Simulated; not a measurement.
Zr2Ni in space group I4/mcm (No. 140; Zr on 8h, Ni on 4a), PBE in a plane-wave PAW code, all energies at zero smearing, with the estimated change up to a 700 eV cutoff added, with one set of potentials and settings (totals compare only within such a set). Cell of 6 atoms (4 Zr, 2 Ni): -28416.812 eV.

```tsv
element	reference phase	E (eV/atom)
Zr	P6_3/mmc, 2 atoms in the cell	-4183.8362
Ni	Fm-3m, 1 atoms in the cell, spin-polarised	-5839.7239
```

Formation energy per atom, worked out: (-28416.812 − 4×(-4183.8362) − 2×(-5839.7239))/6 = -0.337 eV/atom (-32 kJ per mol of atoms), at 0 K, without zero-point energy or fitted corrections.

Measured, for comparison: ΔH_f (eV/atom) -0.32 [room temperature; 298 K; as given in Amanda Wang, Ryan Kingsbury, Matthew McDermott et al., Scientific Reports (2021), doi:10.1038/s41598-021-94550-5] against -0.34. The calculation is for a static lattice.

The workflow started from an entry of the Crystallography Open Database (COD). Its standing as an ambient phase is unchecked. The cell was relaxed with PBE under the symmetry of its start; whether a distortion lowers the energy is not shown. The workflow began spin-polarised and lost its moments. The references are the lowest solids computed at this level, not always the standard phases.

Potentials: the later of the program's two PAW sets.
